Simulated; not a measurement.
Ni (fcc (Cu type)): measured values beside static-lattice DFT from the program (plane waves, PAW), each functional on its own relaxed cell.

Basis and source of the measured values:
- a, V: static lattice; 0 K; static lattice: zero-point anharmonic expansion removed; as given in Daniel Mejia-Rodriguez, S. B. Trickey, Physical review. B. (2018), arXiv:1807.09216

| quantity | measured | LDA | PBE | PBE+D3(BJ) | PBEsol | r²SCAN | r²SCAN+D4 |
|---|---|---|---|---|---|---|---|
| a (Å) | 3.508 | 3.424 | 3.519 | 3.479 | 3.464 | 3.480 | 3.470 |
| V (Å³/atom) | 10.79 | 10.04 | 10.89 | 10.52 | 10.39 | 10.54 | 10.44 |

Errors where the measurement is reduced to the static lattice: a: LDA -2.4 %, PBE 0.3 %, PBE+D3(BJ) -0.8 %, PBEsol -1.3 %, r²SCAN -0.8 %, r²SCAN+D4 -1.1 %; V: LDA -7.0 %, PBE 0.9 %, PBE+D3(BJ) -2.5 %, PBEsol -3.7 %, r²SCAN -2.3 %, r²SCAN+D4 -3.3 %.

Spin orders computed, not proven ground states: Ni, fcc (Cu type) with LDA ferromagnetic; Ni, fcc (Cu type) with PBE ferromagnetic; Ni, fcc (Cu type) with PBE+D3(BJ) ferromagnetic; Ni, fcc (Cu type) with PBEsol ferromagnetic; Ni, fcc (Cu type) with r²SCAN ferromagnetic; Ni, fcc (Cu type) with r²SCAN+D4 ferromagnetic. All cells were relaxed under the symmetry of their starts (and spin orders); stability against distortions was not tested throughout.

Potentials: the earlier of the program's two PAW sets. The files were generated under PBE; for other functionals the program regenerates the frozen cores, and for LDA and PBEsol the local potential too.

The program is a plane-wave DFT code.
